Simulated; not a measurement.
**Al2NH+ (doublet): trial inputs and their diagnosis**

2 inputs are run for Al2NH+ (doublet) as typed; the log has to tell whether the result can be used and what must change.

Method: the settings change from run to run; program: unnamed code, Gaussian basis.

20 further runs of the same task are left out: 2 for a mislabelled method, 8 that didn't finish, 10 set aside as unsound or not needed.

## Step 1: The geometry

The geometry is a PBE0/def2-TZVP stationary point (not a proven minimum) of the parent state, kept for this charge and spin.

4 atoms, charge 1, spin multiplicity 2.

Atoms are counted from 1 here; the program's logs count them from 0.

Bond lengths: Al1–Al2 2.591 Å, Al1–H4 1.603 Å, Al2–N3 1.750 Å. Angles: Al2–Al1–H4 120.6°, Al1–Al2–N3 159.8°.

## Step 2: Input 1

Input file in.yaml:

```yaml
crystal:
  periodic: [false, false, false]
  atoms:
    - {symbol: Al, position_ang: [0.000000, -0.162621, 1.857018]}
    - {symbol: Al, position_ang: [0.000000, 0.205260, -0.708096]}
    - {symbol: N, position_ang: [0.000000, -0.160437, -2.419003]}
    - {symbol: H, position_ang: [0.000000, 1.088104, 2.859862]}
basis:
  gaussian: {orbitals: 6-31G}
total_charge: 1
magnetization: {spin_polarized: true, initial_magnetization: 5}
correlation: {method: ccsdt_q_b, electrons: valence}
```

On the command line:

```console
dft run in.yaml --threads 1 --pin off --events-out ev --progress --plain --max-ram 2393MiB
```

The program printed (excerpt; [...] marks lines left out):

```text
Functional definition: HF
  name "HF"
  cite "Fock, Z. Phys. 61, 126 (1930) doi:10.1007/BF01340294"
  parent pbe
[...]
767 factors; integrals over basis functions are off by at most 2.3e-7 eV
[...]
mean field -14649.04430027 eV, -538.3424485562 hartree, gradient 2.4e-6 eV, S^2 8.814281; 19 other end points of the search recorded, 0 dependent functions left out
determinant -14649.04430027 eV, -538.3424485562 hartree, with singles and doubles -14652.12778111 eV, -538.4557643870 hartree
determinant -14648.31219620 eV, -538.3155442275 hartree, with singles and doubles -14651.10359537 eV, -538.4181262550 hartree
determinant -14647.26755130 eV, -538.2771542359 hartree, with singles and doubles -14650.51699869 eV, -538.3965692247 hartree
determinant -14646.97010905 eV, -538.2662234346 hartree, with singles and doubles -14650.48330882 eV, -538.3953311451 hartree
determinant -14646.79121658 eV, -538.2596492575 hartree, with singles and doubles -14650.29783491 eV, -538.3885151045 hartree
determinant -14646.28208124 eV, -538.2409388790 hartree, with singles and doubles -14649.72051789 eV, -538.3672990952 hartree
determinant -14645.98447922 eV, -538.2300022064 hartree, with singles and doubles -14649.28544685 eV, -538.3513105296 hartree
determinant -14645.89565700 eV, -538.2267380500 hartree, with singles and doubles -14648.97759629 eV, -538.3399972301 hartree
determinant -14645.81356803 eV, -538.2237213361 hartree, with singles and doubles -14649.05814761 eV, -538.3429574365 hartree
11 core orbitals not correlated: weight in the atoms' cores, before any rotation towards them, 1.000 or more for the frozen orbitals, at most 0.000 for the correlated occupied ones
reference -14649.04430027 eV, -538.3424485562 hartree; 8, 3 occupied and 18, 23 virtual orbitals, 767 factors
second order -2.00648060 eV of doubles, -0.00000000 eV of singles
cycle   1  -2.50402805 eV  change   -5.0e-1 eV  update   9.6e-2
[...]
cycle  26  -3.29091844 eV  change   -4.4e-8 eV  update   1.3e-6
perturbative correction -0.01401625 eV, -0.0005150878 hartree
Total energy: -14652.34923496 eV, -538.4639026659 hartree
```

It took 15 s on 1 thread of Arm Neoverse V1, shared host.

What is wrong: The run converged, which proves nothing about the input. Far too many unpaired electrons are asked for. Its energy belongs to the state of multiplicity 6, not to the doublet that was meant. To mend it, set initial_magnetization to that of the wanted state.

## Step 3: Input 2

Input file in.yaml:

```yaml
crystal:
  periodic: [false, false, false]
  atoms:
    - {symbol: Al, position_ang: [0.000000, -0.162621, 1.857018]}
    - {symbol: Al, position_ang: [0.000000, 0.205260, -0.708096]}
    - {symbol: N, position_ang: [0.000000, -0.160437, -2.419003]}
    - {symbol: H, position_ang: [0.000000, 1.088104, 2.859862]}
basis:
  gaussian: {orbitals: STO-3G}
total_charge: 1
magnetization: {spin_polarized: false, initial_magnetization: 1}
correlation: {active_space: {window: {electrons: 3, orbitals: 3}, states: [{multiplicity: 2, weights: [0]}]}}
```

Launched as before.

The program printed:

```text
Error: set 0 asks for 1 states and needs as many positive weights; it has [0.0]
```

It took 0.03 s on 1 thread of Arm Neoverse V1, shared host.

What is wrong: The run was refused. The list of states asked for (weights, spin or count) can't be met. Fix: mend what the message names.

## Step 4: Summary

| input | level | ended | cause | time |
| --- | --- | --- | --- | --- |
| 1 | CCSDT(Q)/B on UHF/6-31G | converged | far too many unpaired electrons are asked for | 15 s |
| 2 | CASSCF(3,3)/STO-3G | refused | the list of states asked for (weights, spin or count) can't be met | 0.03 s |

1 converged, 1 refused. The input that converges on a wrong geometry or spin is the dangerous one: no error points at it, so geometry and ⟨S²⟩ have to be checked.
